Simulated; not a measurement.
Q: SnO$_{2}$ (rutile, P4_2/mnm) is relaxed with plane-wave PAW r²SCAN. What lattice parameters of the conventional cell result?

A: a = 4.760 Å, c = 3.201 Å.

These are the values of the symmetrised cell.

Q: Give the free coordinates with the occupied sites.

A: In one choice of origin and axes:

| atom | site | symmetry | x | y | z |
|---|---|---|---|---|---|
| Sn | 2a | m.mm | 0.0000 | 0.0000 | 0.0000 |
| O | 4f | m.2m | 0.3059 | 0.3059 | 0.0000 |

Q: Is it a metal or does it have a gap at this level?

A: A gap of 1.77 eV, direct.

Measured, for comparison: a (Å) 4.737 [room temperature; as given in Zenji Hiroi, Progress in Solid State Chemistry (2015), arXiv:1503.02262] against 4.760; c (Å) 3.186 [room temperature; as given in Zenji Hiroi, Progress in Solid State Chemistry (2015), arXiv:1503.02262] against 3.201. The calculation is for a static lattice.

Symmetry was held in the r²SCAN relaxation. Spin–orbit coupling is left out wherever it is not named.

Potentials: the later of the program's two PAW sets.
